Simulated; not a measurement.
In DFT-HSE06 with PAW potentials, NaF in the rock salt structure (Fm-3m) relaxes to a = 4.638 Å. Na has 6 nearest neighbours from 2.32 Å (octahedral); F has 6 nearest neighbours from 2.32 Å (octahedral).

It is gapped at this level: 8.47 eV (direct). The valence maximum lies at Γ and the conduction minimum at Γ.

An equation-of-state fit gives a bulk modulus of 49.2 GPa. Bader charges are Na +0.89, F -0.89 e.

Measured, for comparison: gap (eV) 11.70 [temperature not stated; as given in David Koller, Peter Blaha, Fabien Tran, Journal of Physics Condensed Matter (2013), arXiv:1304.4470] against 8.47; a (Å) 4.582 [static lattice; 0 K; as given in Daniel Mejia-Rodriguez, S. B. Trickey, Physical review. B. (2018), arXiv:1807.09216] against 4.638; B₀ (GPa) 53.1 [static lattice; 0 K; as given in Daniel Mejia-Rodriguez, S. B. Trickey, Physical review. B. (2018), arXiv:1807.09216] against 49.2. The calculation is for a static lattice.

The HSE06 relaxation kept the symmetry of its start. The hybrid was solved on a coarse mesh, the path and, where they were found, the r²SCAN edge points; its band edges are the extreme levels among these.

Potentials: the earlier of the program's two PAW sets. The files were generated under PBE; for other functionals the program regenerates the frozen cores, and for LDA and PBEsol the local potential too.
